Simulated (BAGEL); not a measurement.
**C3H7Cl (2-chloropropane) at HF/3-21G (density fitting with cc-pvqz-jkfit)**

What is the energy change on altering one bond length of C3H7Cl (2-chloropropane) at HF/3-21G (density fitting with cc-pvqz-jkfit)? 

The calculation is run with BAGEL 1.2.2.

**What was measured.**

NIST CCCBDB quotes, for the gas: dipole moment 2.17 D.

The runs below are set against these values where they give the same quantity.

**1. The molecule**

C3H7Cl: 11 atoms, total charge 0, spin state singlet. SMILES: `CC(C)Cl`. Geometry: relaxed at PBE0-D4/def2-TZVP.

Bond lengths: C1–C2 1.510 Å, C2–C3 1.510 Å, C2–Cl4 1.804 Å, C1–H5 1.090 Å, C1–H6 1.092 Å, C1–H7 1.094 Å, C2–H8 1.091 Å, C3–H9 1.094 Å, C3–H10 1.092 Å, C3–H11 1.090 Å. Some angles: C1–C2–C3 113.3°, C1–C2–Cl4 109.2°, C3–C2–Cl4 109.2°, C1–C2–H8 110.2°, C3–C2–H8 110.2°, Cl4–C2–H8 104.2°, C2–C1–H5 111.3°, C2–C1–H6 110.6°, C2–C1–H7 109.6°, C2–C3–H9 109.6°.

**2. The energy at HF/3-21G (density fitting with cc-pvqz-jkfit)**

Input file input.json:

```json
{ "bagel": [

{
  "title": "molecule",
  "basis": "3-21g",
  "df_basis": "cc-pvqz-jkfit",
  "angstrom": true,
  "geometry": [
    { "atom": "C", "xyz": [   -0.494030,    0.970550,   -0.693980 ] },
    { "atom": "C", "xyz": [   -0.015960,   -0.424850,   -0.369000 ] },
    { "atom": "C", "xyz": [    0.644880,   -0.530530,    0.985040 ] },
    { "atom": "Cl", "xyz": [   -1.413890,   -1.562940,   -0.438200 ] },
    { "atom": "H", "xyz": [   -0.973170,    1.006920,   -1.672700 ] },
    { "atom": "H", "xyz": [   -1.210260,    1.315480,    0.054760 ] },
    { "atom": "H", "xyz": [    0.357330,    1.657460,   -0.698590 ] },
    { "atom": "H", "xyz": [    0.660070,   -0.782640,   -1.147440 ] },
    { "atom": "H", "xyz": [    1.520850,    0.123950,    1.017020 ] },
    { "atom": "H", "xyz": [   -0.044130,   -0.221820,    1.774050 ] },
    { "atom": "H", "xyz": [    0.968310,   -1.551590,    1.189050 ] }
  ]
},
{ "title": "hf" },
{ "title": "print", "file": "orbitals.molden", "orbitals": true }

]}
```

Run with:

```bash
$ BAGEL_NUM_THREADS=1 BAGEL input.json > input.out
```

The program printed:

```text
* using 1 threads per process

  ===============================================================
  ===============================================================

  *** Geometry ***

  { "atom" : "C", "xyz" : [     -0.933581,      1.834074,     -1.311432 ] },
  { "atom" : "C", "xyz" : [     -0.030160,     -0.802850,     -0.697309 ] },
  { "atom" : "C", "xyz" : [      1.218647,     -1.002556,      1.861456 ] },
  { "atom" : "Cl", "xyz" : [     -2.671865,     -2.953529,     -0.828078 ] },
  { "atom" : "H", "xyz" : [     -1.839025,      1.902803,     -3.160945 ] },
  { "atom" : "H", "xyz" : [     -2.287060,      2.485897,      0.103481 ] },
  { "atom" : "H", "xyz" : [      0.675256,      3.132145,     -1.320144 ] },
  { "atom" : "H", "xyz" : [      1.247352,     -1.478975,     -2.168347 ] },
  { "atom" : "H", "xyz" : [      2.873990,      0.234232,      1.921889 ] },
  { "atom" : "H", "xyz" : [     -0.083394,     -0.419179,      3.352469 ] },
  { "atom" : "H", "xyz" : [      1.829841,     -2.932080,      2.246979 ] },

  Number of auxiliary basis functions:      823

  Since a DF basis is specified, we compute 2- and 3-index integrals:
    o Being stored without compression. Storage requirement is 0.019 GB

  Number of basis functions:       54
  Number of electrons      :       42

    * METHOD: MOLECULE                             0.66

  *** RHF ***

  === Nuclear Repulsion ===
   166.6898408996

      * DIIS with orbital gradients will be used.

  === RHF iteration (3-21g) ===
      0       -574.26569231          0.01555514           0.11
      1       -574.32880330          0.00431934           0.09
      2       -574.33394946          0.00126284           0.09
      3       -574.33445253          0.00019452           0.09
      4       -574.33446539          0.00004896           0.09
      5       -574.33446699          0.00000948           0.09
      6       -574.33446707          0.00000369           0.09
      7       -574.33446708          0.00000101           0.09
      8       -574.33446708          0.00000020           0.09
      9       -574.33446708          0.00000007           0.09
     10       -574.33446708          0.00000002           0.09
     11       -574.33446708          0.00000001           0.09
    * SCF iteration converged.

    * Permanent dipole moment:
           (   -0.820279,    -0.724481,    -0.091266) a.u.

    * METHOD: HF                                   1.31

    * METHOD: PRINT                                0.01

  ===============================================================
```

It took 2.2 s on 1 thread of Arm Neoverse V2, shared host; peak memory 0.11 GiB.

**3. The distorted shape**

Input file hf.json:

```json
{ "bagel": [

{
  "title": "molecule",
  "basis": "3-21g",
  "df_basis": "cc-pvqz-jkfit",
  "angstrom": "true",
  "geometry": [
    { "atom": "C", "xyz": [       0.080939,       0.926906,       0.480487 ] },
    { "atom": "C", "xyz": [       0.559009,      -0.468494,       0.805467 ] },
    { "atom": "C", "xyz": [       1.219849,      -0.574174,       2.159507 ] },
    { "atom": "Cl", "xyz": [      -0.838921,      -1.606584,       0.736267 ] },
    { "atom": "H", "xyz": [      -0.973170,       1.006920,      -1.672700 ] },
    { "atom": "H", "xyz": [      -0.635291,       1.271836,       1.229227 ] },
    { "atom": "H", "xyz": [       0.932299,       1.613816,       0.475877 ] },
    { "atom": "H", "xyz": [       1.235039,      -0.826284,       0.027027 ] },
    { "atom": "H", "xyz": [       2.095819,       0.080306,       2.191487 ] },
    { "atom": "H", "xyz": [       0.530839,      -0.265464,       2.948517 ] },
    { "atom": "H", "xyz": [       1.543279,      -1.595234,       2.363517 ] }
  ]
},

{ "title": "hf" },

{ "title": "print", "file": "orbitals.molden", "orbitals": "true" }

]}
```

Run with:

```bash
$ BAGEL_NUM_THREADS=1 BAGEL hf.json > hf.out
```

The program printed:

```text
* using 1 threads per process

  ===============================================================
  ===============================================================

  *** Geometry ***

  { "atom" : "C", "xyz" : [      0.152953,      1.751598,      0.907989 ] },
  { "atom" : "C", "xyz" : [      1.056374,     -0.885325,      1.522112 ] },
  { "atom" : "C", "xyz" : [      2.305181,     -1.085032,      4.080877 ] },
  { "atom" : "Cl", "xyz" : [     -1.585331,     -3.036004,      1.391343 ] },
  { "atom" : "H", "xyz" : [     -1.839025,      1.902803,     -3.160945 ] },
  { "atom" : "H", "xyz" : [     -1.200526,      2.403422,      2.322902 ] },
  { "atom" : "H", "xyz" : [      1.761790,      3.049670,      0.899277 ] },
  { "atom" : "H", "xyz" : [      2.333885,     -1.561450,      0.051074 ] },
  { "atom" : "H", "xyz" : [      3.960524,      0.151756,      4.141310 ] },
  { "atom" : "H", "xyz" : [      1.003140,     -0.501654,      5.571890 ] },
  { "atom" : "H", "xyz" : [      2.916375,     -3.014555,      4.466400 ] },

  Number of auxiliary basis functions:      823

  Since a DF basis is specified, we compute 2- and 3-index integrals:
    o Being stored without compression. Storage requirement is 0.019 GB

  Number of basis functions:       54
  Number of electrons      :       42

    * METHOD: MOLECULE                             0.69

  *** RHF ***

  === Nuclear Repulsion ===
   163.3901333289

      * DIIS with orbital gradients will be used.

  === RHF iteration (3-21g) ===
      0       -574.03532302          0.01535876           0.10
      1       -574.10441823          0.00607811           0.10
      2       -574.11408087          0.00221959           0.10
      3       -574.11570334          0.00068191           0.10
      4       -574.11585862          0.00015056           0.09
      5       -574.11587485          0.00004168           0.10
      6       -574.11587568          0.00001679           0.10
      7       -574.11587582          0.00000464           0.10
      8       -574.11587583          0.00000149           0.09
      9       -574.11587584          0.00000076           0.10
     10       -574.11587584          0.00000024           0.10
     11       -574.11587584          0.00000007           0.09
     12       -574.11587584          0.00000002           0.09
     13       -574.11587584          0.00000001           0.10
    * SCF iteration converged.

    * Permanent dipole moment:
           (   -1.122203,    -0.549252,    -0.731033) a.u.

    * METHOD: HF                                   1.53

    * METHOD: PRINT                                0.01

  ===============================================================
```

Run time: 2.5 s. Hardware: 1 thread of Arm Neoverse V2, shared host; peak memory 0.11 GiB.

**4. Outcome**

Level: HF/3-21G (density fitting with cc-pvqz-jkfit).

| quantity | value |
| --- | --- |
| first shape: total energy | -574.33447 Eh |
| first shape: dipole moment | 2.79 D |
| first shape: HOMO energy | -11.58 eV |
| first shape: LUMO energy | 5.59 eV |
| first shape: HOMO–LUMO gap | 17.17 eV |
| distorted shape: total energy | -574.11588 Eh |
| distorted shape: dipole moment | 3.68 D |
| distorted shape: HOMO energy | -8.91 eV |
| distorted shape: LUMO energy | 0.68 eV |
| distorted shape: HOMO–LUMO gap | 9.59 eV |
| energy change with the C1–H5 bond stretched from 1.090 to 2.399 Å | 5.948 eV |

One bond (distorted shape) is far stretched, which a spin-restricted single reference describes badly; a broken-symmetry solution may lie lower. With the C1–H5 bond stretched from 1.090 to 2.399 Å the energy rises by 5.95 eV (574 kJ/mol). The first shape isn't relaxed at this level, so the change isn't measured from a minimum. A restricted reference can't describe the breaking bond well at this length. Experiment gives 2.17 D for the dipole moment (NIST CCCBDB), so the computed value is 0.62 D (29 %) too high.
